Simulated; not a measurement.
Question: KI (rock salt, Fm-3m) is relaxed with the unnamed program at the r²SCAN level (PAW). What lattice parameters of the conventional cell result?

Answer: a = 7.092 Å.

Question: Is it a metal or does it have a gap at this level?

Answer: A gap of 4.58 eV, direct.

Measured, for comparison: gap (eV) 6.10 [temperature not stated; as given in arXiv:cond-mat/9809176] against 4.58. The calculation is for a static lattice.

The cell was relaxed with r²SCAN under the symmetry of its start. Spin–orbit coupling is left out wherever it is not named.

Potentials: the later of the program's two PAW sets.
